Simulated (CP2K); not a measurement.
# CHFO (formyl fluoride): PBE/TZV2P-MOLOPT-PBE-GTH (core potential)

What is the vertical ionisation energy of CHFO (formyl fluoride) at PBE/TZV2P-MOLOPT-PBE-GTH (core potential)? 

The results are computed with CP2K 2026.2.

1 further run of the same task is left out (set aside as unsound or not needed).

**Measured values to compare with.**

From NIST CCCBDB, for the gas: dipole moment 2.02 D.

The runs below are set against these values where they give the same quantity.

## 1. Starting point

CHFO has 4 atoms, charge 0, and is taken as a singlet. As SMILES, `O=CF`. Geometry: relaxed at PBE0-D4/def2-TZVP.

Bond lengths: O1–C2 1.174 Å, C2–F3 1.336 Å, C2–H4 1.097 Å. Angles: O1–C2–F3 122.9°, O1–C2–H4 127.8°, F3–C2–H4 109.3°.

## 2. The energy at PBE/TZV2P-MOLOPT-PBE-GTH (core potential)

molecule.inp

```
&GLOBAL
 PROJECT molecule
 RUN_TYPE ENERGY
 PRINT_LEVEL MEDIUM
&END

&FORCE_EVAL
 METHOD QS
 &DFT
  BASIS_SET_FILE_NAME BASIS_MOLOPT_UZH
  POTENTIAL_FILE_NAME POTENTIAL_UZH
  &QS
   METHOD GPW
   EPS_DEFAULT 1.0E-10
  &END
  &MGRID
   CUTOFF 400
   REL_CUTOFF 50
   NGRIDS 4
  &END
  ! no periodic images
  &POISSON
   PERIODIC NONE
   POISSON_SOLVER MULTIPOLE
  &END
  &SCF
   SCF_GUESS ATOMIC
   EPS_SCF 1.0E-06
   MAX_SCF 80
   ADDED_MOS 5
   &DIAGONALIZATION
    ALGORITHM STANDARD
   &END
   &MIXING
    METHOD DIRECT_P_MIXING
    ALPHA 0.4
   &END
  &END
  ! functional
  &XC
   &XC_FUNCTIONAL PBE
   &END
  &END
  &PRINT
   &MOMENTS
    PERIODIC F
    REFERENCE COM
    MAX_MOMENT 1
   &END
   &MO ON
    ENERGIES T
    OCCUPATION_NUMBERS T
    NDIGITS 6
    &EACH
     QS_SCF 0
    &END
    ADD_LAST NUMERIC
   &END
   &HIRSHFELD OFF
   &END
  &END
 &END
 ! atoms, cell and kinds
 &SUBSYS
  &CELL
   ABC 8.5 8.9 8.5
   PERIODIC NONE
  &END
  &COORD
   UNIT bohr
   O     -1.6806090     0.3801751     1.5642019
   C     -0.0876833     0.1275943     0.0408559
   F      1.1058677    -2.0632219    -0.3435900
   H      0.6624246     1.5554714    -1.2614867
  &END
  &TOPOLOGY
   &CENTER_COORDINATES
   &END
  &END
  &KIND O
   BASIS_SET TZV2P-MOLOPT-PBE-GTH-q6
   POTENTIAL GTH-PBE-q6
  &END
  &KIND C
   BASIS_SET TZV2P-MOLOPT-PBE-GTH-q4
   POTENTIAL GTH-PBE-q4
  &END
  &KIND F
   BASIS_SET TZV2P-MOLOPT-PBE-GTH-q7
   POTENTIAL GTH-PBE-q7
  &END
  &KIND H
   BASIS_SET TZV2P-MOLOPT-PBE-GTH-q1
   POTENTIAL GTH-PBE-q1
  &END
 &END
&END
```

The run is started by

```
$ OMP_NUM_THREADS=1 cp2k.psmp -i molecule.inp -o molecule.out
```

What it wrote:

```text
CP2K| version string:                                       CP2K version 2026.2
[...]
 GLOBAL| Method name                                                        CP2K
[...]
 GLOBAL| Run type                                                         ENERGY
[...]
 DFT| Spin restricted Kohn-Sham (RKS) calculation                            RKS
 DFT| Multiplicity                                                             1
[...]
 DFT| Charge                                                                   0
[...]
 FUNCTIONAL| PBE:
 QS| Method:                                                                 GPW
[...]
 QS| Density cutoff [a.u.]:                                                200.0
[...]
 QS| Relative density cutoff [a.u.]:                                        25.0
[...]
                             - Atoms:                                          4
[...]
                             - Spherical basis functions:                    101
[...]
 Number of electrons:                                                         18
[...]
     1 P_Mix/Diag. 0.40E+00    0.7     0.71776808       -46.4217200761 -4.64E+01
[...]
    15 DIIS/Diag.  0.17E-06    0.8     0.00000016       -46.5431839623 -1.04E-12
  *** SCF run converged in    15 steps ***
[...]
  Overlap energy of the core charge distribution:               0.00000143828652
  Self energy of the core charge distribution:               -120.63296659744886
  Core Hamiltonian energy:                                     34.63462650709525
  Hartree energy:                                              49.67886295738613
  Exchange-correlation energy:                                -10.22370826764483
  Total energy:                                               -46.54318396232578
[...]
                     Mulliken Population Analysis
 #  Atom  Element  Kind  Atomic population                           Net charge
       1     O        1          6.489374                             -0.489374
       2     C        2          3.294402                              0.705598
       3     F        3          7.217424                             -0.217424
       4     H        4          0.998799                              0.001201
 # Total charge                             18.000000                 -0.000000
[...]
  Dipole moment [Debye]
    X=  0.1025265E+01 Y=  0.9340660E+00 Z= -0.1395578E+01  Total=      1.9675583
 ENERGY| Total FORCE_EVAL ( QS ) energy [hartree]            -46.543183962325784
[...]
```

Wall time 12 s (1 thread of Arm Neoverse V1, shared host); peak memory 0.57 GiB.

## 3. The doublet cation at the same level

molecule.xyz

```xyz
4

O     -0.889340     0.201180     0.827740
C     -0.046400     0.067520     0.021620
F      0.585200    -1.091810    -0.181820
H      0.350540     0.823120    -0.667550
```

gas.inp

```
&GLOBAL
  PROJECT_NAME gas
  RUN_TYPE ENERGY
  PRINT_LEVEL MEDIUM
&END GLOBAL

&FORCE_EVAL
  METHOD QS
  &DFT
    BASIS_SET_FILE_NAME BASIS_MOLOPT_UZH
    POTENTIAL_FILE_NAME POTENTIAL_UZH
    CHARGE 1
    MULTIPLICITY 2
    UKS T
    &QS
      METHOD GPW
      EPS_DEFAULT 1.0E-10
    &END QS
    &MGRID
      CUTOFF 400
      REL_CUTOFF 50
      NGRIDS 4
    &END MGRID
    &POISSON
      PERIODIC NONE
      POISSON_SOLVER MULTIPOLE
    &END POISSON
    &SCF
      SCF_GUESS ATOMIC
      EPS_SCF 1.0E-06
      MAX_SCF 40
      &OT
        MINIMIZER DIIS
        PRECONDITIONER FULL_SINGLE_INVERSE
      &END OT
      &OUTER_SCF
        EPS_SCF 1.0E-06
        MAX_SCF 10
      &END OUTER_SCF
    &END SCF
    &XC
      &XC_FUNCTIONAL PBE
      &END XC_FUNCTIONAL
    &END XC
    # extra output
    &PRINT
      &MOMENTS
        PERIODIC F
        REFERENCE COM
        MAX_MOMENT 1
      &END MOMENTS
      &MO_CUBES
        NLUMO 1
        NHOMO -1
        WRITE_CUBE F
      &END MO_CUBES
      &HIRSHFELD OFF
      &END HIRSHFELD
    &END PRINT
  &END DFT
  &SUBSYS
    &CELL
      ABC 8.5 8.9 8.5
      PERIODIC NONE
    &END CELL
    &TOPOLOGY
      COORD_FILE_NAME molecule.xyz
      COORD_FILE_FORMAT XYZ
      &CENTER_COORDINATES
      &END CENTER_COORDINATES
    &END TOPOLOGY
    &KIND O
      BASIS_SET TZV2P-MOLOPT-PBE-GTH-q6
      POTENTIAL GTH-PBE-q6
    &END KIND
    &KIND C
      BASIS_SET TZV2P-MOLOPT-PBE-GTH-q4
      POTENTIAL GTH-PBE-q4
    &END KIND
    &KIND F
      BASIS_SET TZV2P-MOLOPT-PBE-GTH-q7
      POTENTIAL GTH-PBE-q7
    &END KIND
    &KIND H
      BASIS_SET TZV2P-MOLOPT-PBE-GTH-q1
      POTENTIAL GTH-PBE-q1
    &END KIND
  &END SUBSYS
&END FORCE_EVAL
```

The run is started by

```
$ OMP_NUM_THREADS=1 cp2k.psmp -i gas.inp -o gas.out
```

What it wrote:

```text
CP2K| version string:                                       CP2K version 2026.2
[...]
 GLOBAL| Method name                                                        CP2K
[...]
 GLOBAL| Run type                                                         ENERGY
[...]
 DFT| Spin unrestricted (spin-polarized) Kohn-Sham calculation               UKS
 DFT| Multiplicity                                                             2
[...]
 DFT| Charge                                                                   1
[...]
 FUNCTIONAL| PBE:
 QS| Method:                                                                 GPW
[...]
 QS| Density cutoff [a.u.]:                                                200.0
[...]
 QS| Relative density cutoff [a.u.]:                                        25.0
[...]
                             - Atoms:                                          4
[...]
                             - Spherical basis functions:                    101
[...]
 Number of electrons:                                                          9
[...]
     1 OT DIIS     0.80E-01    1.2     0.11290830       -43.7049702131 -4.37E+01
[...]
     5 OT DIIS     0.80E-01    1.2     0.00000090       -46.0901470629 -4.90E-10
  *** SCF run converged in     5 steps ***
[...]
  Overlap energy of the core charge distribution:               0.00000143828587
  Self energy of the core charge distribution:               -120.63296659744886
  Core Hamiltonian energy:                                     34.03742654766945
  Hartree energy:                                              50.33728481188867
  Exchange-correlation energy:                                 -9.83189326324768
  Total energy:                                               -46.09014706285256
[...]
                     Mulliken Population Analysis
 #  Atom  Element  Kind  Atomic population (alpha,beta) Net charge  Spin moment
       1     O        1         3.418217     2.587746    -0.005963     0.830471
       2     C        2         1.537594     1.616210     0.846196    -0.078616
       3     F        3         3.598726     3.484171    -0.082897     0.114555
       4     H        4         0.445463     0.311873     0.242664     0.133590
 # Total charge and spin        9.000000     8.000000     1.000000     1.000000
[...]
  Dipole moment [Debye]
    X=  0.6818163E-01 Y=  0.2528036E+01 Z= -0.1026048E+01  Total=      2.7291741
[...]
 HOMO - LUMO gap [eV] :    1.814021
 ENERGY| Total FORCE_EVAL ( QS ) energy [hartree]            -46.090147062852559
[...]
```

Wall time 59 s (1 thread of Arm Neoverse V1, shared host); peak memory 0.71 GiB.

## 4. What came out

Level: PBE/TZV2P-MOLOPT-PBE-GTH (core potential).

```
                                          quantity         value
                        singlet CHFO: total energy  -46.54318 Eh
                       singlet CHFO: dipole moment        1.97 D
                         singlet CHFO: HOMO energy      -7.81 eV
                         singlet CHFO: LUMO energy      -2.15 eV
                       singlet CHFO: HOMO–LUMO gap       5.66 eV
                      doublet cation: total energy  -46.09015 Eh
doublet cation: HOMO energy (highest over α and β)     -18.56 eV
 doublet cation: LUMO energy (lowest over α and β)     -16.75 eV
                              doublet cation: ⟨S²⟩         0.755
vertical ionisation energy (to the doublet cation)     12.328 eV
```

**Reading.** Removing an electron at fixed nuclei costs 12.33 eV (1189 kJ/mol). −ε(HOMO) before ionisation, 7.81 eV, is 4.52 eV below this ionisation energy. At PBE/TZV2P-MOLOPT-PBE-GTH: The measured dipole moment is 2.02 D (NIST CCCBDB); the computed value is 0.05 D (2.6 %) too low.
